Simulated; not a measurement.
Chalcopyrite AgGaSe2 was calculated with r²SCAN+rVV10 (plane waves, PAW).

Numerical settings: plane-wave cutoff 560 eV, 8×8×8 k mesh, Fermi–Dirac smearing 0.01 eV, no spin polarisation, scalar-relativistic PAW data made under PBE.

Response to compression and expansion:

Shape and atoms are relaxed at each volume.

```csv
V (Å³/atom),P (GPa),direct gap at Γ (eV),c (Å),a (Å)
23.492,2.72,0.968,10.684,5.931
23.982,1.29,0.904,10.807,5.959
24.471,0.00,0.845,10.914,5.990
24.961,-1.15,0.791,11.005,6.024
25.450,-2.17,0.739,11.101,6.056
```

A straight line through the gaps at Γ against ln V gives a volume deformation potential dE_g(Γ)/d ln V of -2.9 eV: the gap at Γ widens under compression.

Measured, for comparison: band gap 1.83 eV (temperature not stated, not corrected to a static lattice, direct or pseudo-direct at Γ; as tabulated in Ghosh et al. (2024), arXiv:2401.16805).

Spin–orbit coupling is not included.
